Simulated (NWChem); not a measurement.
# ClF (chlorine monofluoride): B3LYP/cc-pVTZ

Aim: the energy change on altering one bond length of ClF (chlorine monofluoride) at B3LYP/cc-pVTZ, from 2 runs. 

Program for the calculation: NWChem 7.3.0.

4 further runs of the same task are left out: 2 that didn't finish, 2 set aside as unsound or not needed.

**The experiment to reproduce.**

NIST CCCBDB quotes, for the gas: dipole moment 0.88 D.

The runs below are set against these values where they give the same quantity.

## Step 1: The system as given

The species is ClF (2 atoms), meant as a singlet with charge 0. SMILES: `FCl`. Geometry: relaxed at PBE0-D4/def2-TZVP.

Bond lengths: F1–Cl2 1.620 Å.

## Step 2: Energy and forces at B3LYP/cc-pVTZ

File clf.xyz:

```xyz
2
ClF B3LYP
F      0.000000     0.000000     0.031290
Cl     0.000000     0.000000     1.650960
```

File run.py:

```python
from ase.io import read
from ase.calculators.nwchem import NWChem

system = read('clf.xyz')

calc = NWChem(
    label='clf',
    theory='dft',
    memory='2200 mb',
    basis='cc-pVTZ',
    basispar='spherical bse',
    dft={'xc': 'b3lyp', 'mult': '1', 'grid': 'xfine', 'convergence': 'energy 1e-08', 'iterations': '100', 'mulliken': None},
)
system.calc = calc

forces = system.get_forces()
print(f"energy = {system.get_potential_energy():.6f} eV")
print("forces (eV/A):")
for s, f in zip(system.symbols, forces):
    print(f"{s:2s} {f[0]:10.5f} {f[1]:10.5f} {f[2]:10.5f}")
print("dipole (e A):", system.get_dipole_moment().round(4))
```

Command:

```
$ export ASE_NWCHEM_COMMAND="nwchem PREFIX.nwi > PREFIX.nwo"
$ python run.py
```

The log of the run:

```text
energy = -15239.221598 eV
forces (eV/A):
F     0.00000    0.00000   -0.82579
Cl   -0.00000   -0.00000    0.82579
dipole (e A): [-0.     -0.      0.1891]
```

The calculator wrote clf.nwi:

```
title "clf"

permanent_dir clf

scratch_dir clf

start clf

geometry units angstrom nocenter noautosym noautoz
  F  0.0000000000000000e+00 0.0000000000000000e+00 3.1289999999999998e-02
  Cl 0.0000000000000000e+00 0.0000000000000000e+00 1.6509600000000000e+00
end

memory 2200 mb

basis spherical bse noprint
   * library cc-pVTZ
end

dft
  xc b3lyp
  mult 1
  grid xfine
  convergence energy 1e-08
  iterations 100
  mulliken
end

task dft gradient
```

clf.nwo (excerpt; [...] marks lines left out):

```text
[...]
      One electron energy =     -873.621889521600
[... 1 line left out ...]
    Exchange-Corr. energy =      -38.665915650707
[... 6 lines left out ...]
                       DFT Final Molecular Orbital Analysis
[... 502 lines left out ...]
          Convergence on density requested:  1.00D-05
[...]
  wavefunction    = closed shell
                         DFT ENERGY GRADIENTS
    atom               coordinates                        gradient
                 x          y          z           x          y          z
   1 F       0.000000   0.000000   0.059130   -0.000000  -0.000000   0.016059
   2 Cl      0.000000   0.000000   3.119862    0.000000   0.000000  -0.016059
[...]
```

Wall time 23 s (1 thread of Intel Xeon Platinum 8375C at 2.90GHz (Ice Lake), shared host); peak memory 0.12 GiB.

## Step 3: The distorted shape: a single-point energy at B3LYP/cc-pVTZ

File geom.nw:

```
start geom
title "ClF B3LYP"
memory total 2200 mb
geometry noautosym nocenter noautoz
F      0.000000     0.000000    -0.454640
Cl     0.000000     0.000000     1.650960
end
basis spherical bse
* library cc-pVTZ
end
dft
xc b3lyp
grid xfine
convergence energy 1e-08
iterations 100
mulliken
print low
end
task dft
```

Command:

```
$ nwchem geom.nw > geom.out
```

The log of the run (excerpt; [...] marks lines left out):

```text
[...]
 d= 0,ls=0.0,diis     1   -559.9023310101 -5.98D+02  1.73D-02  7.39D-01     2.3
[...]
 d= 0,ls=0.0,diis    11   -559.9796390427 -8.12D-10  6.96D-08  4.48D-11    21.0
         Total DFT energy =     -559.979639042681
      One electron energy =     -850.662276325356
           Coulomb energy =      290.750092187397
    Exchange-Corr. energy =      -38.519259187089
 Nuclear repulsion energy =       38.451804282368
[...]
      Total Density - Mulliken Population Analysis
     ---------------------------------------------
    Atom       Charge   Shell Charges
 -----------   ------   -------------------------------------------------------
    1 F    9     9.21   1.94  0.29  1.07  0.69  1.54  2.22  1.46  0.00  0.00  0.00
    2 Cl  17    16.79   2.00  1.83  0.26  1.25  0.65  5.80  1.11  2.60  1.26  0.00  0.02  0.00
[...]
```

It took 22 s on 1 thread of Intel Xeon Platinum 8375C at 2.90GHz (Ice Lake), shared host; peak memory 0.11 GiB.

## Step 4: Outcome

At B3LYP/cc-pVTZ:

| quantity | value |
| --- | --- |
| first shape: total energy | -560.03107 Eh |
| first shape: dipole moment | 0.91 D |
| first shape: HOMO energy | -9.07 eV |
| first shape: LUMO energy | -3.15 eV |
| first shape: HOMO–LUMO gap | 5.92 eV |
| first shape: largest force on an atom | 0.826 eV/Å |
| distorted shape: total energy | -559.97964 Eh |
| energy change with the F1–Cl2 bond stretched from 1.620 to 2.106 Å | 1.399 eV |

What this shows: With the F1–Cl2 bond stretched from 1.620 to 2.106 Å the energy rises by 1.40 eV (32 kcal/mol). The first shape isn't relaxed at this level, so the change isn't measured from a minimum. The largest force (first shape) is 0.83 eV/Å: the shape isn't a stationary point for this species at this level. The measured dipole moment is 0.88 D (NIST CCCBDB); the computed value is 0.03 D (3 %) too high.
